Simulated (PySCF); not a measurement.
**CH3CH2CH2CHF2: geometry, NMR shifts, spin-spin couplings and electronic excitations**

Aim: predict the NMR shifts, spin-spin couplings and electronic excitations of CH3CH2CH2CHF2 (`CCCC(F)F`).

The runs use PySCF 2.14.0, with density-fitted response routines of our own; the level of theory stands in each step. All values are computed, except where a source is named. Atoms are numbered from 0 throughout.

**1. Starting geometry**

14 atoms, charge 0, multiplicity 1; geometry from: MMFF94s.

Bonds of the start (Å): C0–C1 1.52, C1–C2 1.53, C2–C3 1.52, C3–F4 1.36, C3–F5 1.36, C0–H6 1.09, C0–H7 1.09, C0–H8 1.09, C1–H9 1.10, C1–H10 1.10, C2–H11 1.10, C2–H12 1.10, C3–H13 1.09.

**2. Geometry optimisation at PBE0-D3(BJ)/def2-SVP**

The job: settings as JSON, then the geometry in Å.

```
{"job": {"xc": "PBE0", "basis": "def2-SVP", "d3": "d3bj", "grid": 1, "kind": "geom"}, "charge": 0, "multiplicity": 1}
C      1.848303     0.394344    -0.341485
C      0.442001     0.643362     0.179875
C     -0.403249    -0.627227     0.137392
C     -1.806042    -0.385318     0.658833
F     -2.452445     0.493186    -0.146715
F     -2.507849    -1.545417     0.610227
H      2.436246     1.316648    -0.301444
H      2.361685    -0.362179     0.260565
H      1.826346     0.050285    -1.380471
H     -0.030835     1.427502    -0.422763
H      0.500961     1.016654     1.208907
H      0.069964    -1.421156     0.726622
H     -0.465143    -0.993749    -0.894181
H     -1.819943    -0.006935     1.684726
```

**Question.** This job is followed by: GIAO PBE0/pcSseg-1 NMR shielding, non-relativistic, gas phase; B3LYP/pcJ-1 indirect spin-spin coupling, non-relativistic, gas phase; TDDFT wB97X-D/def2-SVPD, vertical, gas phase, core orbitals frozen in the response; GIAO WP04/pcSseg-2 NMR shielding, non-relativistic, gas phase. What will the session give for the following? point group; rotational constants (main isotopes); ¹³C shifts against TMS (PBE0/pcSseg-1); ¹H shifts against TMS (PBE0/pcSseg-1, means over atoms taken as alike); ¹⁹F shifts against CFCl3 (PBE0/pcSseg-1, means over atoms taken as alike); largest coupling of the table (B3LYP/pcJ-1); lowest singlet (wB97X-D/def2-SVPD); brightest single state of those computed; lowest triplet; vertical ionisation energy (ΔSCF); range of the shift of C3.

**Answer**, as computed:

```
                                                                 quantity                         value
                                                              point group                            C1
                                     rotational constants (main isotopes)          7.86, 1.75, 1.53 GHz
                                   ¹³C shifts against TMS (PBE0/pcSseg-1)   120.2, 39.8, 19.5, 15.8 ppm
   ¹H shifts against TMS (PBE0/pcSseg-1, means over atoms taken as alike)    5.65, 1.49, 1.25, 1.04 ppm
¹⁹F shifts against CFCl3 (PBE0/pcSseg-1, means over atoms taken as alike)                    -132.4 ppm
                                 measured, and computed on the same scale       F4 δ -116.8, -132.4 ppm
                              largest coupling of the table (B3LYP/pcJ-1)      ¹J(C,F) C3–F4, -299.7 Hz
                                       lowest singlet (wB97X-D/def2-SVPD)   9.41 eV (132 nm), f = 0.005
                                 brightest single state of those computed  state 9, 10.57 eV, f = 0.118
                                                           lowest triplet                       9.26 eV
                                        vertical ionisation energy (ΔSCF)                      11.74 eV
                                                 range of the shift of C3            120.2 to 127.6 ppm
```

H13 (hydrogen on an sp3 CH bonded to 2 F) lies farthest downfield among hydrogen, at 5.65 ppm; its carbon carries F, which withdraws density. At PBE0/pcSseg-1: Shielding is most anisotropic at F4, F5 (span 164 ppm, paramagnetic term -162 ppm). The one measured ¹⁹F shift is missed by -15.6 ppm (computed less measured, unscaled). Vibration, temperature and solvent are missing from the calculation, and it holds one conformer, so part of the miss against the measured shifts is not the functional's. In the run at B3LYP/pcJ-1, the largest coupling of the table is C3–F4 (mean over like pairs), -299.7 Hz, of which the Fermi-contact term gives -301.9 Hz. Couplings across rotatable bonds belong to this one conformer; where others are populated, the observed values are averages, and the simulated multiplets take (2 J gauche + J anti)/3 across rotating chain bonds. Density functionals describe couplings to fluorine poorly, F–F couplings above all, so those rows are rough. The first singlet state (HOMO−1→LUMO 0.84) lies at 9.41 eV and is weak; of the 10 states computed, the strongest absorption comes from states 8 to 9 together at 10.57 eV. The lowest triplet lies 0.15 eV below the lowest singlet (triplets in Tamm-Dancoff, singlets in full TDDFT). ΔSCF puts the ionisation energy at 11.74 eV, 0.40 eV above −ε(HOMO). In ppm, C3 moves most: its shift spreads over 7.4 ppm, from 120.2 (PBE0/pcSseg-1) to 127.6 (WP04/pcSseg-2).

**Sources of the measured values.**

From G. Saielli, R. Bini, A. Bagno, Computational 19F NMR. 2. Organic compounds, RSC Adv. 2014, ESI (exp. from Berger-Braun-Kalinowski 1994 and Everett 1995): ¹⁹F shift of F4, F5 against CFCl3 (phase not stated) -116.8 ppm.

Wall time of the runs with 14 atoms in the input: PBE0/pcSseg-1 NMR shielding, 12 s; PBE0-D3(BJ)/def2-SVP geometry optimisation, 21 s; B3LYP/pcJ-1 indirect spin-spin coupling, 47 s; WP04/pcSseg-2 NMR shielding, 50 s; TDDFT wB97X-D/def2-SVPD, 3 min. They ran on one thread (processor not recorded). This isn't a like-for-like benchmark.
